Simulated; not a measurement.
A calculation on 2H MoTe₂ returned lattice constant a 3.598 Å, lattice parameter c 14.221 Å, equilibrium volume per atom 26.58 Å³/atom.

For reference: lattice constant a 3.518 Å (measured, 300 K, not corrected to a static lattice; as tabulated in arXiv:1605.07067); lattice parameter c 13.974 Å (measured, 300 K, not corrected to a static lattice; as tabulated in arXiv:1605.07067).

### Question
Which level of theory produced these numbers?
A) r²SCAN-D4
B) PBE-D3(BJ)
C) PBE
D) rVV10

### Answer
D, rVV10

The others give: PBE 3.557 Å, 15.342 Å, 28.02 Å³/atom; r²SCAN-D4 3.546 Å, 14.252 Å, 25.87 Å³/atom; PBE-D3(BJ) 3.497 Å, 13.695 Å, 24.17 Å³/atom.

Unless a cell is named, each level is at its own relaxed cell (PBE 28.02, PBE-D3(BJ) 24.17, r²SCAN-D4 25.87, rVV10 26.58 Å³/atom).

Caveats: the PBE cell comes from a level without a dispersion term, which matters for the spacing of layers, chains or molecules. In PBE-D3(BJ) and r²SCAN-D4 the dispersion term depends on coordination numbers that switch with distance, and a distance near such a switch can move the cell. The program's density-functional and Hartree–Fock values are scalar-relativistic unless marked +SOC, with PAW data made under PBE.
